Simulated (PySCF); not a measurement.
CH₅Si, charge -1, singlet, at the geometry of the source list (in this run its highest filled SCF level lies above zero, so its values depend strongly on the basis, on diffuse functions most of all); SVWN5/def2-SVP (PySCF).

PySCF was given this input:
```python
from pyscf import gto, scf, dft

mol = gto.Mole()
mol.atom = '''
    C     0.00000000    0.19874800   -0.78725300
    Si    0.00000000    0.19874800    1.09291600
    H     0.00000000   -0.82101400   -1.17915000
    H    -0.88314000    0.70862900   -1.17915000
    H     0.88314000    0.70862900   -1.17915000
    H    -1.20484400   -0.49686900    1.61589500
    H     1.20484400   -0.49686900    1.61589500
'''
mol.basis = 'def2-svp'
mol.charge = -1
mol.verbose = 4
mol.build()

mf = dft.RKS(mol)
mf.xc = 'lda,vwn'
mf.kernel()
```

### Question
Write the output that PySCF gives for this input, abridged.

### Answer

```
PySCF version 2.14.0

[INPUT] verbose = 4
[INPUT] num. atoms = 7
[INPUT] num. electrons = 26
[INPUT] charge = -1
[INPUT] spin (= nelec alpha-beta = 2S) = 0
[INPUT] symmetry False subgroup None
[INPUT] Mole.unit = angstrom
[INPUT] Symbol           X                Y                Z      unit          X                Y                Z       unit  Magmom
[INPUT]  1 C      0.000000000000   0.198748000000  -0.787253000000 AA    0.000000000000   0.375579287805  -1.487692560742 Bohr   0.0
[INPUT]  2 Si     0.000000000000   0.198748000000   1.092916000000 AA    0.000000000000   0.375579287805   2.065311917155 Bohr   0.0
[INPUT]  3 H      0.000000000000  -0.821014000000  -1.179150000000 AA    0.000000000000  -1.551491604434  -2.228270559781 Bohr   0.0
[INPUT]  4 H     -0.883140000000   0.708629000000  -1.179150000000 AA   -1.668892729648   1.339114733924  -2.228270559781 Bohr   0.0
[INPUT]  5 H      0.883140000000   0.708629000000  -1.179150000000 AA    1.668892729648   1.339114733924  -2.228270559781 Bohr   0.0
[INPUT]  6 H     -1.204844000000  -0.496869000000   1.615895000000 AA   -2.276825182825  -0.938946329787   3.053598996054 Bohr   0.0
[INPUT]  7 H      1.204844000000  -0.496869000000   1.615895000000 AA    2.276825182825  -0.938946329787   3.053598996054 Bohr   0.0

nuclear repulsion = 55.6378959245586
number of shells = 29
number of NR pGTOs = 95
number of NR cGTOs = 57
basis = def2-svp
ecp = {}

******** <class 'pyscf.dft.rks.RKS'> ********
method = RKS
initial guess = minao
damping factor = 0
level_shift factor = 0
DIIS = <class 'pyscf.scf.diis.CDIIS'>
diis_start_cycle = 1
diis_space = 8
diis_damp = 0
SCF conv_tol = 1e-09
SCF conv_tol_grad = None
SCF max_cycles = 50
direct_scf = True
direct_scf_tol = 1e-13
XC library pyscf.dft.libxc version 7.1.2
    S. Lehtola, C. Steigemann, M. J. T. Oliveira, and M. A. L. Marques,  SoftwareX 7, 1–5 (2018)
XC functionals = lda,vwn
    P. A. M. Dirac,  Math. Proc. Cambridge Philos. Soc. 26, 376 (1930)
    F. Bloch,  Z. Phys. 57, 545 (1929)
    S. H. Vosko, L. Wilk, and M. Nusair,  Can. J. Phys. 58, 1200 (1980)
radial grids:
    Treutler-Ahlrichs [JCP 102, 346 (1995); DOI:10.1063/1.469408] (M4) radial grids

becke partition: Becke, JCP 88, 2547 (1988); DOI:10.1063/1.454033
pruning grids: <function nwchem_prune>
grids dens level: 3
symmetrized grids: False
atomic radii adjust function: <function treutler_atomic_radii_adjust>
small_rho_cutoff = 0
Set gradient conv threshold to 3.16228e-05
Initial guess from minao.
tot grids = 82344
init E= -328.697027547644
  HOMO = -0.17947939713237  LUMO = -0.0190335371395931  gap/eV = 4.36595
cycle= 1 E= -328.768724395173  delta_E= -0.0717  |g|= 0.523  |ddm|= 2.45
  HOMO = 0.184621799489447  LUMO = 0.252519905514131  gap/eV = 1.84760
cycle= 2 E= -328.64880096321  delta_E= 0.12  |g|= 0.829  |ddm|= 2.05
  HOMO = 0.127271845602435  LUMO = 0.206533226197949  gap/eV = 2.15681
cycle= 3 E= -328.859613123231  delta_E= -0.211  |g|= 0.09  |ddm|= 1.27
  HOMO = 0.111456648982574  LUMO = 0.20801661225045  gap/eV = 2.62753
cycle= 4 E= -328.86291302794  delta_E= -0.0033  |g|= 0.0228  |ddm|= 0.324
  HOMO = 0.113595288713616  LUMO = 0.207012107048727  gap/eV = 2.54200
cycle= 5 E= -328.863103925618  delta_E= -0.000191  |g|= 0.00399  |ddm|= 0.0763
  HOMO = 0.113483588054516  LUMO = 0.206696406101129  gap/eV = 2.53645
cycle= 6 E= -328.863110335099  delta_E= -6.41e-06  |g|= 0.000822  |ddm|= 0.0177
  HOMO = 0.113491686518519  LUMO = 0.206703430933917  gap/eV = 2.53642
cycle= 7 E= -328.863110632985  delta_E= -2.98e-07  |g|= 0.000135  |ddm|= 0.00339
  HOMO = 0.11347608762243  LUMO = 0.206692771096909  gap/eV = 2.53656
cycle= 8 E= -328.863110640883  delta_E= -7.9e-09  |g|= 2.76e-05  |ddm|= 0.000519
  HOMO = 0.11347636907532  LUMO = 0.206689920682503  gap/eV = 2.53647
cycle= 9 E= -328.863110641159  delta_E= -2.76e-10  |g|= 8.72e-06  |ddm|= 0.000127
  HOMO = 0.113474190740162  LUMO = 0.206688937445438  gap/eV = 2.53650
Extra cycle  E= -328.863110641148  delta_E= 1.14e-11  |g|= 1.03e-05  |ddm|= 5.99e-05
converged SCF energy = -328.863110641148
```
